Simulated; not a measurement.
**C₃H₅Cl: single points with varied inputs**

Aim: run C₃H₅Cl under a spread of inputs, and see what each costs and gives.

The runs use an electronic-structure code, Gaussian basis; the settings change from run to run.

## (1) The geometry

The structure was relaxed beforehand with PBE0-D4 in a triple-zeta def2 set.

SMILES `C=CCCl`, 9 atoms, charge 0, spin multiplicity 1.

Atoms are counted from 1 here; the program's logs count them from 0.

Bond lengths: C1–C2 1.325 Å, C1–H5 1.083 Å, C1–H6 1.085 Å, C2–C3 1.483 Å, C2–H7 1.087 Å, C3–Cl4 1.795 Å, C3–H8 1.089 Å, C3–H9 1.090 Å. Angles: C2–C1–H5 121.5°, C2–C1–H6 121.4°, H5–C1–H6 117.1°, C1–C2–C3 123.4°, C1–C2–H7 120.5°, C3–C2–H7 116.1°, C2–C3–Cl4 111.0°, C2–C3–H8 111.7°, C2–C3–H9 111.8°, Cl4–C3–H8 107.1°, Cl4–C3–H9 105.6°, H8–C3–H9 109.3°.

## (2) BLYP/aug-pcseg-2

Options: D4 dispersion.

Input file in.yaml:

```yaml
crystal:
  periodic: [false, false, false]
  atoms:
    - {symbol: C, position_ang: [-0.286705, 1.309445, -0.450430]}
    - {symbol: C, position_ang: [0.380312, 0.166470, -0.389733]}
    - {symbol: C, position_ang: [0.090801, -0.896395, 0.603085]}
    - {symbol: Cl, position_ang: [-0.383157, -2.424498, -0.210530]}
    - {symbol: H, position_ang: [-0.035957, 2.073064, -1.176926]}
    - {symbol: H, position_ang: [-1.108067, 1.522390, 0.226534]}
    - {symbol: H, position_ang: [1.191514, -0.035224, -1.083907]}
    - {symbol: H, position_ang: [-0.729117, -0.618726, 1.263834]}
    - {symbol: H, position_ang: [0.968776, -1.142726, 1.201070]}
basis:
  gaussian: {orbitals: aug-pcseg-2}
hamiltonian: {xc: {name: BLYP}, dispersion: d4}
output: {forces: true}
```

Command:

```bash
dft run in.yaml --threads 2 --pin off --events-out ev --progress --plain --max-ram 4352MiB
```

Log, shortened:

```text
Functional definition: BLYP
  name "BLYP"
  cite "Becke, Phys. Rev. A 38, 3098 (1988) doi:10.1103/PhysRevA.38.3098"
  cite "Lee, Yang & Parr, Phys. Rev. B 37, 785 (1988) doi:10.1103/PhysRevB.37.785"
[...]
1236 factors; their error is unknown
[...]
mean field -15714.91521585 eV, -577.5124822305 hartree, gradient 4.6e-5 eV, S^2 0.000000; 0 other end points of the search recorded, 0 dependent functions left out
[...]
reference -15714.91561614 eV, -577.5124969407 hartree; 20, 20 occupied and 283, 283 virtual orbitals, 1236 factors
Total energy: -15715.27912047 eV, -577.5258554787 hartree
Atom 0 at    -0.286705     1.309445    -0.450430 Å, force    -0.240846     0.441110    -0.059027 eV/Å
Atom 1 at     0.380312     0.166470    -0.389733 Å, force     0.290451    -0.222789    -0.089231 eV/Å
Atom 2 at     0.090801    -0.896395     0.603085 Å, force     0.161654     0.408304     0.416283 eV/Å
Atom 3 at    -0.383157    -2.424498    -0.210530 Å, force    -0.246142    -0.779190    -0.382618 eV/Å
Atom 4 at    -0.035957     2.073064    -1.176926 Å, force     0.009785     0.119544    -0.081761 eV/Å
Atom 5 at    -1.108067     1.522390     0.226534 Å, force    -0.108482     0.053067     0.072809 eV/Å
Atom 6 at     1.191514    -0.035224    -1.083907 Å, force     0.112271    -0.033563    -0.085096 eV/Å
Atom 7 at    -0.729117    -0.618726     1.263834 Å, force    -0.088706     0.040785     0.108100 eV/Å
Atom 8 at     0.968776    -1.142726     1.201070 Å, force     0.110016    -0.027268     0.100541 eV/Å
Dipole moment:     0.106268     0.351555     0.153131 e Å
```

It took 5.5 s on 2 threads of Arm Neoverse V2, shared host; peak memory 0.4 GiB.

Largest force 0.902 eV/Å, dipole 1.91 D.

## (3) PBEsol/x2c-TZVPPall

Options: atoms shaken by 0.08 Å, a grid of angular degree 11.

Input file in.yaml:

```yaml
crystal:
  periodic: [false, false, false]
  atoms:
    - {symbol: C, position_ang: [-0.272275, 1.317111, -0.535463]}
    - {symbol: C, position_ang: [0.367443, 0.068149, -0.366682]}
    - {symbol: C, position_ang: [0.101398, -0.911231, 0.619821]}
    - {symbol: Cl, position_ang: [-0.398410, -2.272900, -0.278790]}
    - {symbol: H, position_ang: [0.006722, 2.086711, -1.256096]}
    - {symbol: H, position_ang: [-1.133318, 1.524367, 0.232299]}
    - {symbol: H, position_ang: [1.200170, 0.028310, -1.069700]}
    - {symbol: H, position_ang: [-0.680178, -0.474630, 1.324922]}
    - {symbol: H, position_ang: [0.854599, -1.105336, 1.142548]}
basis:
  gaussian: {orbitals: x2c-TZVPPall, final_grid: {core_spheres: 5, valence_spheres: 4, degree: 11}}
hamiltonian: {xc: {name: PBEsol}}
output: {forces: true}
```

Launched as before.

Log, shortened:

```text
Functional definition: PBEsol
  name "PBEsol"
  cite "Perdew et al., Phys. Rev. Lett. 100, 136406 (2008) doi:10.1103/PhysRevLett.100.136406"
  cite "Perdew, Burke & Ernzerhof, Phys. Rev. Lett. 77, 3865 (1996) doi:10.1103/PhysRevLett.77.3865"
  parent pbesol
[...]
1132 factors; their error is unknown
[...]
mean field -15712.42142095 eV, -577.4208369581 hartree, gradient 1.9e-5 eV, S^2 0.000000; 0 other end points of the search recorded, 0 dependent functions left out
[...]
reference -15712.42145176 eV, -577.4208380904 hartree; 20, 20 occupied and 185, 185 virtual orbitals, 1132 factors
Total energy: -15712.42145176 eV, -577.4208380904 hartree
Relativity: scalar
Atom 0 at    -0.272275     1.317111    -0.535463 Å, force    -0.480319    -3.202818     2.718666 eV/Å
Atom 1 at     0.367443     0.068149    -0.366682 Å, force    -0.481697     6.528757    -2.403539 eV/Å
Atom 2 at     0.101398    -0.911231     0.619821 Å, force    -6.937656     2.857165    -2.288913 eV/Å
Atom 3 at    -0.398410    -2.272900    -0.278790 Å, force    -0.814525    -2.179737    -0.544494 eV/Å
Atom 4 at     0.006722     2.086711    -1.256096 Å, force     0.025159    -0.172689    -0.062937 eV/Å
Atom 5 at    -1.133318     1.524367     0.232299 Å, force     1.254529     0.061901    -1.484831 eV/Å
Atom 6 at     1.200170     0.028310    -1.069700 Å, force     0.414389    -0.999458    -0.000682 eV/Å
Atom 7 at    -0.680178    -0.474630     1.324922 Å, force     0.256906    -0.782439    -0.473430 eV/Å
Atom 8 at     0.854599    -1.105336     1.142548 Å, force     6.763214    -2.110682     4.540160 eV/Å
Dipole moment:     0.130467     0.219682     0.163898 e Å
```

Run time: 2.1 s. Hardware: 2 threads of Arm Neoverse V2, shared host; peak memory 0.39 GiB.

Largest force 8.415 eV/Å, dipole 1.46 D.

## (4) r2SCAN0/cc-pVDZ

Set apart from the defaults: D3(BJ) dispersion.

Input file in.yaml:

```yaml
crystal:
  periodic: [false, false, false]
  atoms:
    - {symbol: C, position_ang: [-0.286705, 1.309445, -0.450430]}
    - {symbol: C, position_ang: [0.380312, 0.166470, -0.389733]}
    - {symbol: C, position_ang: [0.090801, -0.896395, 0.603085]}
    - {symbol: Cl, position_ang: [-0.383157, -2.424498, -0.210530]}
    - {symbol: H, position_ang: [-0.035957, 2.073064, -1.176926]}
    - {symbol: H, position_ang: [-1.108067, 1.522390, 0.226534]}
    - {symbol: H, position_ang: [1.191514, -0.035224, -1.083907]}
    - {symbol: H, position_ang: [-0.729117, -0.618726, 1.263834]}
    - {symbol: H, position_ang: [0.968776, -1.142726, 1.201070]}
basis:
  gaussian: {orbitals: cc-pVDZ}
hamiltonian: {xc: {name: r2SCAN0}, dispersion: d3bj}
output: {forces: true}
```

The command is unchanged.

Log, shortened:

```text
Warning: the engine holds no damping parameters fitted to this dispersion correction and functional, so the run takes those fitted to r2scan0 beside the three-body term, which d3bj leaves out (hamiltonian.dispersion, under Limitations)
Functional definition: r2SCAN0
  name "r2SCAN0"
  cite "Bursch, Neugebauer, Ehlert & Grimme, J. Chem. Phys. 156, 134105 (2022) doi:10.1063/5.0086040"
  cite "Furness, Kaplan, Ning, Perdew & Sun, J. Phys. Chem. Lett. 11, 8208 (2020) doi:10.1021/acs.jpclett.0c02405"
  cite "Furness, Kaplan, Ning, Perdew & Sun, J. Phys. Chem. Lett. 11, 9248 (2020) doi:10.1021/acs.jpclett.0c03077"
  parent r2scan
[...]
803 factors; integrals over basis functions are off by at most 8.8e-4 eV
[...]
mean field -15711.65429090 eV, -577.3926454487 hartree, gradient 2.8e-5 eV, S^2 0.000000; 0 other end points of the search recorded, 0 dependent functions left out
[...]
reference -15711.65429733 eV, -577.3926456850 hartree; 20, 20 occupied and 65, 65 virtual orbitals, 803 factors
Total energy: -15711.70888775 eV, -577.3946518461 hartree
Atom 0 at    -0.286705     1.309445    -0.450430 Å, force    -0.080644     0.122658    -0.001174 eV/Å
Atom 1 at     0.380312     0.166470    -0.389733 Å, force     0.047737    -0.164543     0.060273 eV/Å
Atom 2 at     0.090801    -0.896395     0.603085 Å, force     0.031588     0.120392    -0.044842 eV/Å
Atom 3 at    -0.383157    -2.424498    -0.210530 Å, force    -0.050976    -0.179058    -0.086128 eV/Å
Atom 4 at    -0.035957     2.073064    -1.176926 Å, force     0.055083     0.114959    -0.119195 eV/Å
Atom 5 at    -1.108067     1.522390     0.226534 Å, force    -0.130096     0.022138     0.114832 eV/Å
Atom 6 at     1.191514    -0.035224    -1.083907 Å, force     0.126806    -0.036214    -0.108784 eV/Å
Atom 7 at    -0.729117    -0.618726     1.263834 Å, force    -0.118608     0.037158     0.100091 eV/Å
Atom 8 at     0.968776    -1.142726     1.201070 Å, force     0.119109    -0.037491     0.084927 eV/Å
Dipole moment:     0.115207     0.380429     0.165150 e Å
```

Run time: 2.3 s. Hardware: 2 threads of Arm Neoverse V2, shared host.

Largest force 0.205 eV/Å, dipole 2.07 D.

## (5) PBE-QIDH/def2-TZVPD

Options: unrestricted orbitals.

Changes to in.yaml since step 4:

```diff
@@ -13,4 +13,5 @@
 basis:
-  gaussian: {orbitals: cc-pVDZ}
-hamiltonian: {xc: {name: r2SCAN0}, dispersion: d3bj}
+  gaussian: {orbitals: def2-TZVPD}
+magnetization: {spin_polarized: true, initial_magnetization: 0}
+hamiltonian: {xc: {name: PBE-QIDH}}
 output: {forces: true}
```

Launched as before.

Log, shortened:

```text
Functional definition: PBE-QIDH
  name "PBE-QIDH"
  cite "Brémond, Sancho-García, Pérez-Jiménez & Adamo, J. Chem. Phys. 141, 031101 (2014) doi:10.1063/1.4890314"
  cite "Perdew, Burke & Ernzerhof, Phys. Rev. Lett. 77, 3865 (1996) doi:10.1103/PhysRevLett.77.3865"
[...]
1351 factors; integrals over basis functions are off by at most 7.7e-4 eV
[...]
mean field -15698.28472589 eV, -576.9013229968 hartree, gradient 5.3e-6 eV, S^2 0.000000; 2 other end points of the search recorded, 0 dependent functions left out
8 core orbitals not correlated: weight in the atoms' cores, before any rotation towards them, 1.000 or more for the frozen orbitals, at most 0.000 for the correlated occupied ones
reference -15698.28474271 eV, -576.9013236151 hartree; 12, 12 occupied and 182, 182 virtual orbitals, 1351 factors
second order -20.74016269 eV of doubles, -0.00000000 eV of singles
[...]
Total energy: -15705.19813028 eV, -577.1553859220 hartree
Atom 0 at    -0.286705     1.309445    -0.450430 Å, force    -0.056642     0.072004     0.017309 eV/Å
Atom 1 at     0.380312     0.166470    -0.389733 Å, force     0.070083    -0.051773    -0.082153 eV/Å
Atom 2 at     0.090801    -0.896395     0.603085 Å, force    -0.031223    -0.093423     0.056785 eV/Å
Atom 3 at    -0.383157    -2.424498    -0.210530 Å, force     0.058438     0.198069     0.085842 eV/Å
Atom 4 at    -0.035957     2.073064    -1.176926 Å, force    -0.019634    -0.112854     0.090236 eV/Å
Atom 5 at    -1.108067     1.522390     0.226534 Å, force     0.111081    -0.044432    -0.081102 eV/Å
Atom 6 at     1.191514    -0.035224    -1.083907 Å, force    -0.108347     0.037493     0.087938 eV/Å
Atom 7 at    -0.729117    -0.618726     1.263834 Å, force     0.094312    -0.037848    -0.089581 eV/Å
Atom 8 at     0.968776    -1.142726     1.201070 Å, force    -0.118068     0.032765    -0.085274 eV/Å
Dipole moment:     0.107096     0.370846     0.160446 e Å
```

It took 26 s on 2 threads of Arm Neoverse V2, shared host; peak memory 1 GiB.

Largest force 0.224 eV/Å, dipole 2.01 D, ⟨S²⟩ 0.000.

## (6) wPBEh/aug-cc-pVDZ

Options: atoms shaken by 0.03 Å.

Input file in.yaml:

```yaml
crystal:
  periodic: [false, false, false]
  atoms:
    - {symbol: C, position_ang: [-0.302517, 1.282779, -0.392857]}
    - {symbol: C, position_ang: [0.338480, 0.098955, -0.355136]}
    - {symbol: C, position_ang: [0.132944, -0.913852, 0.568981]}
    - {symbol: Cl, position_ang: [-0.327589, -2.440056, -0.253322]}
    - {symbol: H, position_ang: [0.008309, 2.062830, -1.208088]}
    - {symbol: H, position_ang: [-1.122456, 1.507478, 0.198860]}
    - {symbol: H, position_ang: [1.165430, 0.007099, -1.069707]}
    - {symbol: H, position_ang: [-0.791140, -0.639617, 1.290953]}
    - {symbol: H, position_ang: [0.994859, -1.134947, 1.267364]}
basis:
  gaussian: {orbitals: aug-cc-pVDZ}
hamiltonian: {xc: {name: wPBEh}}
```

The command is unchanged.

Log, shortened:

```text
Functional definition: wPBEh
  name "wPBEh"
  cite "Heyd, Scuseria & Ernzerhof, J. Chem. Phys. 118, 8207 (2003) doi:10.1063/1.1564060"
  cite "Krukau, Vydrov, Izmaylov & Scuseria, J. Chem. Phys. 125, 224106 (2006) doi:10.1063/1.2404663"
  cite "Heyd & Scuseria, J. Chem. Phys. 120, 7274 (2004) doi:10.1063/1.1668634"
  cite "Ernzerhof & Perdew, J. Chem. Phys. 109, 3313 (1998) doi:10.1063/1.476928"
  cite "Perdew, Burke & Ernzerhof, Phys. Rev. Lett. 77, 3865 (1996) doi:10.1103/PhysRevLett.77.3865"
  parent pbe
[...]
1381 factors; their error is unknown
211 factors; integrals over basis functions are off by at most 6.7e-7 eV
[...]
mean field -15707.27122546 eV, -577.2315707649 hartree, gradient 2.1e-5 eV, S^2 0.000000; 0 other end points of the search recorded, 0 dependent functions left out
reference -15707.27130814 eV, -577.2315738031 hartree; 20, 20 occupied and 121, 121 virtual orbitals, 1381 factors
Total energy: -15707.27130814 eV, -577.2315738031 hartree
```

It took 2.4 s on 2 threads of Arm Neoverse V2, shared host; peak memory 0.26 GiB.

(Part 1 of 2 ends here.)
